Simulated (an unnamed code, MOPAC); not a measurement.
Gas-phase reaction in SMILES: [C-]#[N+]C → CC#N [acetonitrile]

Wanted: isomerisation energy (enthalpy at 298 K), in kcal/mol. Set-up: non-relativistic; no dispersion term unless named; 6-31G* and kin with 6d, 5d where marked; spin-orbit terms left out. Ab initio and DFT rows: single points at B3LYP-D3(BJ) geometries (unnamed code), with unscaled harmonic terms from B3LYP/6-31G* at its own minima. Semi-empirical rows: MOPAC heats of formation at their own minima for 298 K.

```
species     coefficient  E at B3LYP/6-31G* (unnamed code), Eh  E at wB97M-V/def2-TZVPD (unnamed code), Eh  H(298 K) - E, kcal/mol  heat of formation at PM3 (MOPAC), kcal/mol
----------  -----------  ------------------------------  ------------------------------------  ----------------------  ------------------------------------------
[C-]#[N+]C           -1                      -132.71618                            -132.71573                   31.52                                       54.66
CC#N                 +1                      -132.75458                            -132.75160                   31.48                                       23.26
```

Measured values: CRC Handbook, as tabulated in the package chemicals; G2/97 table in ASE (Curtiss et al.); they hold spin-orbit and core effects, anharmonicity. For [C-]#[N+]C (isomerisation energy (enthalpy at 298 K)) the tabulated value and RI-MP2/CBS(aug-cc-pVTZ,aug-cc-pVQZ)+[CCSD(T)-MP2]/aug-cc-pVTZ (unnamed code) part by 3.1 kcal/mol: both molecules are closed-shell and have only one conformer, so a fault in a tabulated heat of formation is likely, and deviations of up to about 3 kcal/mol from the tabulated value can't be read as a method's error.  Value to compare with, the measured value: -21.1 kcal/mol. 1 Eh = 627.5095 kcal/mol.

Problem. Compute it at each level from the table, and compare with the measured value.

Solution. 
- B3LYP/6-31G*: the sum of coefficient times E is -0.03840 Eh, or -24.10 kcal/mol; the thermal terms add -0.04. Result: -24.1 kcal/mol. It deviates from the tabulated value by -3.0 kcal/mol, which is within the doubt in that value.
- wB97M-V/def2-TZVPD: the sum of coefficient times E is -0.03587 Eh, or -22.51 kcal/mol; the thermal terms add -0.04. Result: -22.5 kcal/mol. It deviates from the tabulated value by -1.4 kcal/mol, also within that doubt, so the two functionals can't be ranked here.
- PM3: the sum of coefficient times heat of formation is -31.40 kcal/mol; it needs no thermal term. It deviates from the tabulated value by -10.3 kcal/mol, well beyond that doubt: PM3 makes the isomerisation too exothermic.
